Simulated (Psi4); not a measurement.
# C2H4F2 (1,1-difluoroethane) at M06-2X/6-311+G(d,p)

Aim: the vertical ionisation energy of C2H4F2 (1,1-difluoroethane) at M06-2X/6-311+G**, from 2 runs. 

The results are computed with Psi4 1.11.

1 further run of the same task is left out (set aside as unsound or not needed).

**What was measured.**

NIST CCCBDB quotes, for the gas: dipole moment 2.27 D.

The results are compared with them further down.

**1. Starting point**

C2H4F2: 8 atoms, total charge 0, spin state singlet. As SMILES, `CC(F)F`. The shape is that of a PBE0-D4/def2-TZVP optimisation.

Bond lengths: C1–C2 1.497 Å, C2–F3 1.361 Å, C2–F4 1.361 Å, C1–H5 1.091 Å, C1–H6 1.091 Å, C1–H7 1.090 Å, C2–H8 1.095 Å. Some angles: C1–C2–F3 110.3°, C1–C2–F4 110.3°, F3–C2–F4 107.0°, C1–C2–H8 114.0°, F3–C2–H8 107.5°, F4–C2–H8 107.5°, C2–C1–H5 109.4°, C2–C1–H6 109.9°, C2–C1–H7 109.9°, H5–C1–H6 109.3°.

**2. A single-point energy at M06-2X/6-311+G(d,p)**

Contents of c2h4f2.py:

```python
import psi4

psi4.set_memory(1600000000)
psi4.set_num_threads(1)
psi4.core.set_output_file('c2h4f2.out', False)

geom = psi4.geometry("""
C      0.003300     0.777600     0.023300
C     -0.052000    -0.718200    -0.008200
F      0.925500    -1.243400     0.779100
F      0.168200    -1.172100    -1.271900
H      0.981400     1.111900    -0.325400
H     -0.157200     1.132800     1.041800
H     -0.771000     1.190600    -0.624000
H     -1.006100    -1.136400     0.329500
units angstrom
symmetry c1
""")

psi4.set_options({
    'basis': '6-311+G**',
    'puream': True,
    'e_convergence': 1e-09,
    'd_convergence': 1e-08,
    'scf_type': 'pk',
    'dft_radial_points': 99,
    'dft_spherical_points': 590,
})

energy_value, wavefunction = psi4.energy('m06-2x', molecule=geom, return_wfn=True)
print(f'm06-2x energy: {energy_value:.10f} Eh')
```

Command:

```
$ python c2h4f2.py
```

c2h4f2.out (excerpt; [...] marks lines left out):

```text
[...]
  Running in c1 symmetry.
[...]
  Nuclear repulsion =  132.710581920423635
[...]
  Multiplicity = 1
[...]
  Nalpha       = 17
  Nbeta        = 17
[...]
    Number of basis functions: 112
[...]
   @RKS iter   1:  -278.12925505965751   -3.28251e-01   5.43786e-03 DIIS/ADIIS
[...]
   @RKS iter  11:  -278.29149360007881   -1.42109e-12   6.36560e-09 DIIS
[...]
    Orbital Energies [Eh]
    ---------------------
    Doubly Occupied:
       1A    -25.248338     2A    -25.248302     3A    -10.706696
       4A    -10.552200     5A     -1.402443     6A     -1.341151
       7A     -0.884710     8A     -0.752241     9A     -0.651698
      10A     -0.640245    11A     -0.601577    12A     -0.533808
      13A     -0.508476    14A     -0.504746    15A     -0.475902
      16A     -0.472453    17A     -0.420528
[...]
  @RKS Final Energy:  -278.29149360007881
   => Energetics <=
    Nuclear Repulsion Energy =            132.7105819204236354
    One-Electron Energy =                -646.9396800443507800
    Two-Electron Energy =                 251.9029071079336859
    DFT Exchange-Correlation Energy =     -15.9653025840854088
    Empirical Dispersion Energy =           0.0000000000000000
    VV10 Nonlocal Energy =                  0.0000000000000000
    Total Energy =                       -278.2914936000788089
[...]
 Multipole Moments:
 ------------------------------------------------------------------------------------
     Multipole            Electronic (a.u.)      Nuclear  (a.u.)        Total (a.u.)
 ------------------------------------------------------------------------------------
 L = 1.  Multiply by 2.5417464519 to convert [e a0] to [Debye]
 Dipole X            :          1.8395927           -2.4677971           -0.6282044
 Dipole Y            :         -4.9421574            5.6432636            0.7011062
 Dipole Z            :         -0.8509638            1.1074789            0.2565152
 Magnitude           :                                                    0.9757001
[...]
```

On the terminal:

```text
m06-2x energy: -278.2914936001 Eh
```

Run time: 42 s. Hardware: 1 thread of Intel Xeon Platinum 8488C (Sapphire Rapids), shared host; peak memory 0.66 GiB.

**3. The doublet cation**

Contents of c2h4f2.dat:

```
memory 1600 mb

molecule {
  1 2
  C      0.00623610     1.46945103     0.04403062
  C     -0.09826576    -1.35720130    -0.01549575
  F      1.74894153    -2.34968546     1.47228562
  F      0.31785193    -2.21494799    -2.40354266
  H      1.85457722     2.10118648    -0.61491688
  H     -0.29706495     2.14068175     1.96871668
  H     -1.45697884     2.24990792    -1.17918910
  H     -1.90125345    -2.14748477     0.62266476
  units au
  symmetry c1
  no_reorient
  no_com
}

set reference uks
set puream true
set e_convergence 1e-09
set d_convergence 1e-08
set scf_type pk
set dft_radial_points 99
set dft_spherical_points 590
set maxiter 200

e, wfn = energy("m06-2x/6-311+G**", return_wfn=True)
```

Command:

```
$ psi4 -n 1 c2h4f2.dat c2h4f2.out
```

c2h4f2.out (excerpt; [...] marks lines left out):

```text
[...]
  Running in c1 symmetry.
[...]
  Nuclear repulsion =  132.710582025811732
[...]
  Multiplicity = 2
[...]
  Nalpha       = 17
  Nbeta        = 16
[...]
    Number of basis functions: 112
[...]
   @UKS iter   1:  -277.68869236858637    1.12312e-01   4.67645e-03 ADIIS/DIIS
[...]
   @UKS iter  17:  -277.82056432038490   -6.30962e-12   4.45930e-09 DIIS
[...]
   @S^2 Observed:                7.545083262E-01
[...]
    Orbital Energies [Eh]
    ---------------------
    Alpha Occupied:
       1A    -25.579804     2A    -25.579795     3A    -11.040756
       4A    -10.838430     5A     -1.718933     6A     -1.657459
       7A     -1.191478     8A     -1.052386     9A     -0.966446
      10A     -0.945695    11A     -0.901946    12A     -0.854653
      13A     -0.811666    14A     -0.806941    15A     -0.748261
      16A     -0.742309    17A     -0.738314
    Alpha Virtual:
      18A     -0.166810    19A     -0.139509    20A     -0.134326
      21A     -0.124898    22A     -0.105859    23A     -0.095163
      24A     -0.080858    25A     -0.052887    26A     -0.045944
[...]
  @UKS Final Energy:  -277.82056432038490
   => Energetics <=
    Nuclear Repulsion Energy =            132.7105820258117319
    One-Electron Energy =                -636.7782740839189728
    Two-Electron Energy =                 242.0068675824054196
    DFT Exchange-Correlation Energy =     -15.7597398446831338
    Empirical Dispersion Energy =           0.0000000000000000
    VV10 Nonlocal Energy =                  0.0000000000000000
    Total Energy =                       -277.8205643203849036
[...]
 Multipole Moments:
 ------------------------------------------------------------------------------------
     Multipole            Electronic (a.u.)      Nuclear  (a.u.)        Total (a.u.)
 ------------------------------------------------------------------------------------
 L = 1.  Multiply by 2.5417464519 to convert [e a0] to [Debye]
 Dipole X            :        -16.7404694           16.2482432           -0.4922263
 Dipole Y            :         35.9693794          -36.0639113           -0.0945319
 Dipole Z            :          7.5866671           -7.4128287            0.1738384
 Magnitude           :                                                    0.5305118
[...]
```

It took 87 s on 1 thread of Intel Xeon Platinum 8488C (Sapphire Rapids), shared host; peak memory 0.66 GiB.

**4. Outcome**

At M06-2X/6-311+G**:

| quantity | value |
| --- | --- |
| singlet C2H4F2: total energy | -278.29149 Eh |
| singlet C2H4F2: dipole moment | 2.48 D |
| singlet C2H4F2: HOMO energy | -11.44 eV |
| singlet C2H4F2: LUMO energy | 0.40 eV |
| singlet C2H4F2: HOMO–LUMO gap | 11.85 eV |
| doublet cation: total energy | -277.82056 Eh |
| doublet cation: HOMO energy (highest over α and β) | -19.84 eV |
| doublet cation: LUMO energy (lowest over α and β) | -14.26 eV |
| doublet cation: ⟨S²⟩ | 0.755 |
| vertical ionisation energy (to the doublet cation) | 12.815 eV |

The vertical ionisation energy comes to 12.81 eV (1236 kJ/mol). −ε(HOMO) before ionisation, 11.44 eV, is 1.37 eV below this ionisation energy. At M06-2X/6-311+G**: The measured dipole moment is 2.27 D (NIST CCCBDB); the computed value is 0.21 D (9 %) too high.
